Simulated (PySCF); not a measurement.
**AlH2F (SMILES [H][Al]([H])[F]) at SVWN5/STO-3G**

What is the vertical singlet–triplet gap of AlH2F at SVWN5/STO-3G? 

The calculation is run with PySCF 2.14.0.

21 further runs of the same task are left out: 3 that didn't finish, 18 set aside as unsound or not needed.

## 1. The structure to begin with

The species is AlH2F (4 atoms), meant as a singlet with charge 0. As SMILES, `[H][Al]([H])[F]`. Geometry: a GFN2-xTB relaxation, a rough one for these elements and not checked as a minimum.

Bond lengths: Al1–F4 1.642 Å, Al1–H2 1.528 Å, Al1–H3 1.528 Å. Angles: H2–Al1–F4 119.2°, H3–Al1–F4 119.2°, H2–Al1–H3 121.7°.

## 2. A single-point energy at SVWN5/STO-3G

job.py

```python
# AlH2F
from pyscf import gto, dft

mol = gto.M(
    atom='''
Al   0.019600   0.032680   0.000940
H    1.546910  -0.017870   0.014080
H   -0.738990   1.358820  -0.019420
F   -0.827520  -1.373630   0.004400
''',
    basis='sto-3g',
    max_memory=1860,
    verbose=4,
)

mf = dft.RKS(mol)
mf.xc = 'svwn'
mf.grids.level = 5
mf.conv_tol = 1e-10
mf.kernel()
if not mf.converged:
    mf = mf.newton().run(mf.mo_coeff, mf.mo_occ)

e_final = mf.e_tot
print('E(%s) = %.9f' % ('SVWN5', e_final))
```

Launch:

```sh
OMP_NUM_THREADS=1 python job.py
```

Log:

```text
PySCF version 2.14.0

[INPUT] num. atoms = 4
[INPUT] num. electrons = 24
[INPUT] charge = 0
[INPUT] spin (= nelec alpha-beta = 2S) = 0
[INPUT] symmetry False subgroup None
[INPUT] Mole.unit = angstrom
[INPUT] Symbol           X                Y                Z      unit          X                Y                Z       unit  Magmom
[INPUT]  1 Al     0.019600000000   0.032680000000   0.000940000000 AA    0.037038632041   0.061756249751   0.001776342557 Bohr   0.0
[INPUT]  2 H      1.546910000000  -0.017870000000   0.014080000000 AA    2.923236239351  -0.033769405846   0.026607343834 Bohr   0.0
[INPUT]  3 H     -0.738990000000   1.358820000000  -0.019420000000 AA   -1.396488708792   2.567797652581  -0.036698481339 Bohr   0.0
[INPUT]  4 F     -0.827520000000  -1.373630000000   0.004400000000 AA   -1.563786162600  -2.595784496486   0.008314794948 Bohr   0.0

nuclear repulsion = 50.3982135964249
number of shells = 10
number of NR pGTOs = 48
number of NR cGTOs = 16
basis = sto-3g
ecp = {}

******** <class 'pyscf.dft.rks.RKS'> ********
method = RKS
initial guess = minao
damping factor = 0
level_shift factor = 0
DIIS = <class 'pyscf.scf.diis.CDIIS'>
diis_start_cycle = 1
diis_space = 8
diis_damp = 0
SCF conv_tol = 1e-10
SCF conv_tol_grad = None
SCF max_cycles = 50
direct_scf = True
direct_scf_tol = 1e-13
XC library pyscf.dft.libxc version 7.0.0
    S. Lehtola, C. Steigemann, M. J.T. Oliveira, and M. A.L. Marques.,  SoftwareX 7, 1–5 (2018)
XC functionals = svwn
    P. A. M. Dirac.,  Math. Proc. Cambridge Philos. Soc. 26, 376 (1930)
    F. Bloch.,  Z. Phys. 57, 545 (1929)
    S. H. Vosko, L. Wilk, and M. Nusair.,  Can. J. Phys. 58, 1200 (1980)
radial grids:
    Treutler-Ahlrichs [JCP 102, 346 (1995); DOI:10.1063/1.469408] (M4) radial grids

becke partition: Becke, JCP 88, 2547 (1988); DOI:10.1063/1.454033
pruning grids: <function nwchem_prune>
grids dens level: 5
symmetrized grids: False
atomic radii adjust function: <function treutler_atomic_radii_adjust>
small_rho_cutoff = 0
Set gradient conv threshold to 1e-05
Initial guess from minao.
tot grids = 134008
init E= -337.101080268671
  HOMO = -0.310326136913687  LUMO = 0.0266433915950903  gap/eV = 9.16941
cycle= 1 E= -337.245919205161  delta_E= -0.145  |g|= 0.465  |ddm|=  2.1
  HOMO = 0.0990772043705442  LUMO = 0.177181013239703  gap/eV = 2.12531
cycle= 2 E= -335.887171399689  delta_E= 1.36  |g|= 2.23  |ddm|= 3.07
  HOMO = -0.0762050566375142  LUMO = 0.125343606209885  gap/eV = 5.48442
cycle= 3 E= -337.340967923304  delta_E= -1.45  |g|= 0.153  |ddm|= 2.25
  HOMO = -0.0771102978747824  LUMO = 0.139271727512165  gap/eV = 5.88805
cycle= 4 E= -337.347771777882  delta_E= -0.0068  |g|= 0.0511  |ddm|= 0.196
  HOMO = -0.0863807808870578  LUMO = 0.135704995974438  gap/eV = 6.04326
cycle= 5 E= -337.348783319121  delta_E= -0.00101  |g|= 0.0102  |ddm|= 0.0678
  HOMO = -0.0885002931464899  LUMO = 0.136017696354397  gap/eV = 6.10945
cycle= 6 E= -337.348824408706  delta_E= -4.11e-05  |g|= 0.00112  |ddm|= 0.0174
  HOMO = -0.0882918340203617  LUMO = 0.13604113437121  gap/eV = 6.10441
cycle= 7 E= -337.348824918934  delta_E= -5.1e-07  |g|= 7.95e-05  |ddm|= 0.00161
  HOMO = -0.0882746900621787  LUMO = 0.136044609149045  gap/eV = 6.10404
cycle= 8 E= -337.348824921537  delta_E= -2.6e-09  |g|= 3.27e-06  |ddm|= 0.000131
  HOMO = -0.0882751038979102  LUMO = 0.136044639170524  gap/eV = 6.10405
cycle= 9 E= -337.348824921541  delta_E= -3.92e-12  |g|= 1e-06  |ddm|= 5.08e-06
  HOMO = -0.0882756439231973  LUMO = 0.136044648870164  gap/eV = 6.10407
Extra cycle  E= -337.34882492154  delta_E= 8.53e-13  |g|= 1.99e-06  |ddm|= 4.84e-06
converged SCF energy = -337.34882492154
E(SVWN5) = -337.348824922
```

It took 1.4 s on 1 thread of Intel Xeon Platinum 8488C (Sapphire Rapids), shared host; peak memory 0.14 GiB.

## 3. The triplet

input.py

```python
from pyscf import gto, dft

mol = gto.M(
    atom='''
Al     0.037039     0.061756     0.001776
H      2.923236    -0.033769     0.026607
H     -1.396489     2.567798    -0.036698
F     -1.563786    -2.595784     0.008315
''',
    verbose=3,
    spin=2,
    basis='sto-3g',
    unit='bohr',
    max_memory=1860,
)

mf = dft.UKS(mol)
mf.xc = 'svwn'
mf.grids.level = 5
mf.conv_tol = 1e-10
mf.kernel()
if not mf.converged:
    mf = mf.newton().run(mf.mo_coeff, mf.mo_occ)

e_final = mf.e_tot
print('E = %.10f Eh' % e_final)
```

Launch:

```sh
OMP_NUM_THREADS=1 python input.py
```

Log:

```text
WARN: HOMO 0.0266434073707185 >= LUMO -0.310326121195788

WARN: HOMO 0.206858057343367 >= LUMO 0.154638955545111

WARN: HOMO 0.164702499693094 >= LUMO -0.00218972149596586

WARN: HOMO 0.150947784437789 >= LUMO -0.0993724743931294

WARN: HOMO 0.151651877310441 >= LUMO -0.11970730767466

WARN: HOMO 0.156223984759739 >= LUMO -0.125273136738562

WARN: HOMO 0.154338616845943 >= LUMO -0.127321771559648

WARN: HOMO 0.154425493540192 >= LUMO -0.129778994078526

WARN: HOMO 0.154329137747161 >= LUMO -0.131055137409992

WARN: HOMO 0.154215912129118 >= LUMO -0.131832572466755

WARN: HOMO 0.154223121596086 >= LUMO -0.131605975759636

WARN: HOMO 0.154222480269893 >= LUMO -0.131624941844844

WARN: HOMO 0.154219539919983 >= LUMO -0.13165584725583

WARN: HOMO 0.154218318308121 >= LUMO -0.131653014842088

WARN: HOMO 0.154218274404972 >= LUMO -0.131652891675438

WARN: HOMO 0.154218290359546 >= LUMO -0.131652851190848

converged SCF energy = -337.090728103356  <S^2> = 2.0003779  2S+1 = 3.0002519
E = -337.0907281034 Eh
```

It took 2.2 s on 1 thread of Intel Xeon Platinum 8488C (Sapphire Rapids), shared host; peak memory 0.14 GiB.

## 4. What came out

Level: SVWN5/STO-3G.

| quantity | value |
| --- | --- |
| singlet: total energy | -337.34882 Eh |
| singlet: dipole moment | 0.04 D |
| singlet: HOMO energy | -2.40 eV |
| singlet: LUMO energy | 3.70 eV |
| singlet: HOMO–LUMO gap | 6.10 eV |
| triplet: total energy | -337.09073 Eh |
| triplet: dipole moment | 0.35 D |
| triplet: ⟨S²⟩ | 2.000 |
| vertical energy of the triplet above the singlet | 7.023 eV |

**Reading.** At this shape the triplet lies 7.02 eV (162 kcal/mol) above the singlet. In a minimal basis such a difference can be off by several eV, whatever the method. Mulliken charges (triplet) run from -0.09 on H3 to +0.26 on Al1.
